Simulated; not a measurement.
Data sheet: ZnSiP₂ (DFT)

ZnSiP$_{2}$:
```
ZnSiP2
1.0
   -2.67654     2.67654     5.22284
    2.67654    -2.67654     5.22284
    2.67654     2.67654    -5.22284
Zn Si P
2 2 4
Direct
  0.75000   0.25000   0.50000
  0.00000   0.00000   0.00000
  0.25000   0.75000   0.50000
  0.50000   0.50000   0.00000
  0.13954   0.12500   0.51454
  0.61046   0.62500   0.48546
  0.37500   0.86046   0.98546
  0.87500   0.38954   0.01454
```

Space group I-42d (No. 122), chalcopyrite; conventional cell a = b = 5.3531 Å, c = 10.4457 Å, α = β = γ = 90.00°.

Method: DFT-PBEsol with PAW potentials. Geometry: relaxed at this level of theory. Other levels are named where they apply.

### Cell and energy

* **Volume per atom**: 18.71 Å³
* **Density**: 3.45 g/cm³
* **Formation energy from the elements (no fitted shifts)**: -322 meV/atom

### Electronic structure

* **Band gap**: 1.16 eV (direct)
* **Valence-band maximum**: at Γ
* **Conduction-band minimum**: at Γ
* **Electron effective mass**: 0.25, 0.25, 1.4 mₑ (principal values)
* **Hole effective mass**: 0.16, 0.37, 0.37 mₑ (principal values)
* **HSE06 gap on the PBEsol cell**: 1.95 eV

### Mechanics

- Bulk modulus (Birch–Murnaghan fit): 92.5 GPa
- Pressure derivative B′: 4.4
- Elastic constants (relaxed ions, GPa): C11 = 144, C12 = 64.4, C13 = 68.6, C33 = 142, C44 = 71.7, C66 = 70.2
- Mechanical stability: stable (all eigenvalues of C positive)
- Hill bulk and shear moduli: 92.6 and 55.4 GPa
- Young's modulus: 139 GPa
- Poisson's ratio: 0.25
- Debye temperature from the elastic constants: 499 K
- Piezoelectric stress constants (proper, relaxed ions, C/m²): e36 = 0.08

### Dielectric response

- Electronic dielectric constant ε∞ (DFPT): 10.8 (xx = yy), 10.9 (zz)
- Static dielectric constant ε0 (ions relaxed, cell fixed): 12.4 (xx = yy), 12.6 (zz)
- Born charges (a third of the trace): Zn +1.55, Si +2.17, P -1.86 e
- Largest static χ(2) component: 140 pm/V

### Phonons

* **Highest zone-centre frequency (without LO–TO term)**: 483 cm⁻¹
* **Zone-centre stability**: no imaginary mode at Γ

Measured values beside these (the calculation is for a static lattice, so differences also hold thermal and zero-point effects unless the basis says static lattice):

| quantity | measured | PBEsol | basis and source |
|---|---|---|---|
| gap (eV) | 2.10 | 1.16; HSE06 1.95 | single crystal, optical; temperature not stated; as given in Aaron D. Martinez, Emily L. Warren, Prashun Gorai et al., Energy & Environmental Science (2015), arXiv:1506.05371 |
| a (Å) | 5.399 | 5.353 | room temperature; 293 K; as given in Aaron D. Martinez, Emily L. Warren, Prashun Gorai et al., Energy & Environmental Science (2015), arXiv:1506.05371 |
| c (Å) | 10.450 | 10.446 | room temperature; 293 K; as given in Aaron D. Martinez, Emily L. Warren, Prashun Gorai et al., Energy & Environmental Science (2015), arXiv:1506.05371 |

The cell was relaxed with PBEsol under the symmetry of its start. Signs of piezoelectric constants follow the polarity of the cell as given. The references are the lowest solids computed at this level, not always the standard phases.

Potentials: the later of the program's two PAW sets.
